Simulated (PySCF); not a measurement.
These are TPSSh-D3(BJ)/def2-TZVP // r2SCAN-D4/def2-SVP run with PySCF values and carry that method's errors.

```python
import json, numpy as np
from pyscf import gto, dft
from fastk import lowrank_exchange
atoms = """
S      0.676695    -0.000003    -0.000002
H     -0.676695     0.000003     0.000002
"""
def scf(charge, spin, dm0=None):
    mol = gto.M(atom=atoms, basis='def2-tzvp', ecp={}, charge=charge, spin=spin, verbose=4, max_memory=5040)
    mf = dft.KS(mol, xc='tpssh').density_fit(auxbasis="def2-universal-jkfit")
    mf.disp = 'd3bj'
    mf.grids.level = 3
    mf.conv_tol = 1e-8
    mf.max_cycle = 60
    mf.kernel(dm0)
    if not mf.converged:
        mf = mf.newton().run(mf.mo_coeff, mf.mo_occ).undo_soscf()
    return mf
mf = scf(0, 1)
lowrank_exchange(mf)  # same exchange matrices as the stock routine, built faster for response steps
mo, _, stable, _ = mf.stability(return_status=True)
if not stable:
    mf.kernel(mf.make_rdm1(mo, mf.mo_occ))
e, occ = np.ravel(mf.mo_energy), np.ravel(mf.mo_occ)
ev = 27.211386245988
occupied, empty = np.sort(e[occ > 0]) * ev, np.sort(e[occ == 0]) * ev
print("highest occupied levels (eV):", np.round(occupied[-6:], 3))
print("lowest empty levels (eV):", np.round(empty[:6], 3))
res = dict(converged=bool(mf.converged), energy=mf.e_tot, dispersion=float(mf.get_dispersion()) if mf.do_disp() else 0.0, nlc=bool(mf.do_nlc()), nao=mf.mol.nao, cycles=mf.cycles,
           occupied=occupied[-8:].tolist(), empty=empty[:8].tolist(), dipole=mf.dip_moment().tolist(), s2=float(mf.spin_square()[0]),
           mulliken=mf.mulliken_pop(verbose=3)[1].tolist(), meta_lowdin=mf.mulliken_meta(verbose=3)[1].tolist())
res["spin_pop"] = mf.mulliken_spin_pop(verbose=3)[1].tolist()
json.dump(res, open("result.json", "w"))
```

Output (fastk is a local helper that only speeds up exchange builds; the second block of atomic charges is the meta-Löwdin one):

```
nuclear repulsion = 6.25602034491153
number of shells = 17
number of NR pGTOs = 71
number of NR cGTOs = 43
basis = def2-tzvp
ecp = {}

******** <class 'pyscf.df.df_jk.DFUKS'> ********
method = DFUKS
initial guess = minao
damping factor = 0
level_shift factor = 0
DIIS = <class 'pyscf.scf.diis.CDIIS'>
diis_start_cycle = 1
diis_space = 8
diis_damp = 0
SCF conv_tol = 1e-08
SCF conv_tol_grad = None
SCF max_cycles = 60
direct_scf = False
number electrons alpha = 9  beta = 8
XC library pyscf.dft.libxc version 7.1.2
    S. Lehtola, C. Steigemann, M. J. T. Oliveira, and M. A. L. Marques,  SoftwareX 7, 1–5 (2018)
XC functionals = tpssh
    V. N. Staroverov, G. E. Scuseria, J. Tao, and J. P. Perdew,  J. Chem. Phys. 119, 12129 (2003)
radial grids:
    Treutler-Ahlrichs [JCP 102, 346 (1995); DOI:10.1063/1.469408] (M4) radial grids

becke partition: Becke, JCP 88, 2547 (1988); DOI:10.1063/1.454033
grids dens level: 3
symmetrized grids: False
small_rho_cutoff = 0
tot grids = 28688
******** <class 'pyscf.df.df.DF'> ********
auxbasis = def2-universal-jkfit
Calc dispersion correction with DFTD3.
Parameters: xc=tpssh, version=d3bj, atm=False
init E= -398.684369424723
  alpha nocc = 9  HOMO = -0.27949119603102  LUMO = -0.00901366923341129

WARN: beta  nocc = 8  HOMO -0.279491196031044 >= LUMO -0.279491196031027

WARN: HOMO -0.27949119603102 >= LUMO -0.279491196031027

cycle= 1 E= -398.765789270651  delta_E= -0.0814  |g|= 0.0932  |ddm|= 0.714
  alpha nocc = 9  HOMO = -0.248538877316726  LUMO = 0.0184563240892821
  beta  nocc = 8  HOMO = -0.233143988283327  LUMO = -0.181455549025927
  HOMO = -0.233143988283  LUMO = -0.181455549026  gap/eV = 1.40651
cycle= 2 E= -398.769794325756  delta_E= -0.00401  |g|= 0.0512  |ddm|= 0.148
  alpha nocc = 9  HOMO = -0.26569953240211  LUMO = 0.0164624616000353
  beta  nocc = 8  HOMO = -0.251839694673524  LUMO = -0.192937076922824
  HOMO = -0.251839694674  LUMO = -0.192937076923  gap/eV = 1.60282
cycle= 3 E= -398.771365881462  delta_E= -0.00157  |g|= 0.0248  |ddm|= 0.082
  alpha nocc = 9  HOMO = -0.26214662642591  LUMO = 0.0167653091722784
  beta  nocc = 8  HOMO = -0.248916025127183  LUMO = -0.187091522443108
  HOMO = -0.248916025127  LUMO = -0.187091522443  gap/eV = 1.68233
cycle= 4 E= -398.77169996078  delta_E= -0.000334  |g|= 0.00278  |ddm|= 0.0221
  alpha nocc = 9  HOMO = -0.260886272734755  LUMO = 0.0172322094479291
  beta  nocc = 8  HOMO = -0.247956291413463  LUMO = -0.185094925250322
  HOMO = -0.247956291413  LUMO = -0.18509492525  gap/eV = 1.71054
cycle= 5 E= -398.771705807261  delta_E= -5.85e-06  |g|= 0.00114  |ddm|= 0.0043
  alpha nocc = 9  HOMO = -0.261184639615191  LUMO = 0.0170238920257475
  beta  nocc = 8  HOMO = -0.248254408316399  LUMO = -0.185324686816116
  HOMO = -0.248254408316  LUMO = -0.185324686816  gap/eV = 1.71240
cycle= 6 E= -398.771706519952  delta_E= -7.13e-07  |g|= 0.000274  |ddm|= 0.0012
  alpha nocc = 9  HOMO = -0.261148637744611  LUMO = 0.0170557055906286
  beta  nocc = 8  HOMO = -0.248208412684033  LUMO = -0.185289400841146
  HOMO = -0.248208412684  LUMO = -0.185289400841  gap/eV = 1.71211
cycle= 7 E= -398.771706576133  delta_E= -5.62e-08  |g|= 3.76e-05  |ddm|= 0.000275
  alpha nocc = 9  HOMO = -0.261152935995497  LUMO = 0.0170561706443237
  beta  nocc = 8  HOMO = -0.248205823068599  LUMO = -0.185285799909536
  HOMO = -0.248205823069  LUMO = -0.18528579991  gap/eV = 1.71214
cycle= 8 E= -398.771706578304  delta_E= -2.17e-09  |g|= 4.91e-06  |ddm|= 6.39e-05
  alpha nocc = 9  HOMO = -0.261153733645482  LUMO = 0.0170559724939672
  beta  nocc = 8  HOMO = -0.248205883253465  LUMO = -0.185286681817086
  HOMO = -0.248205883253  LUMO = -0.185286681817  gap/eV = 1.71212
Extra cycle  E= -398.771706578341  delta_E= -3.69e-11  |g|= 2.06e-06  |ddm|= 7.52e-06
converged SCF energy = -398.771706578341  <S^2> = 0.7556141  2S+1 = 2.0056062
uhf_internal: lowest eigs of H = [1.38974929e-05 2.82320881e-01 3.79277631e-01]
<class 'pyscf.df.df_jk.DFUKS'> wavefunction is stable in the internal stability analysis
highest occupied levels (eV): [-18.372 -10.848 -10.501  -8.5    -7.106  -6.754]
lowest empty levels (eV): [-5.042  0.128  0.464  4.43   4.711  7.072]
Calc dispersion correction with DFTD3.
Parameters: xc=tpssh, version=d3bj, atm=False
Dipole moment(X, Y, Z, Debye): -0.88226,  0.00000,  0.00000
 ** Mulliken atomic charges   ( Nelec_alpha | Nelec_beta ) **
charge of  0S =     -0.16506  (     8.59511      7.56995 )
charge of  1H =      0.16506  (     0.40489      0.43005 )
 ** Mulliken pop alpha/beta on meta-lowdin orthogonal AOs **
 ** Mulliken atomic charges   ( Nelec_alpha | Nelec_beta ) **
charge of  0S =     -0.10512  (     8.56272      7.54240 )
charge of  1H =      0.10512  (     0.43728      0.45760 )
 ** Mulliken Spin Density (per atom)  **
spin density of  0 S =      1.02516
spin density of  1 H =     -0.02516
```

Cost: around 10 core-seconds (rough).
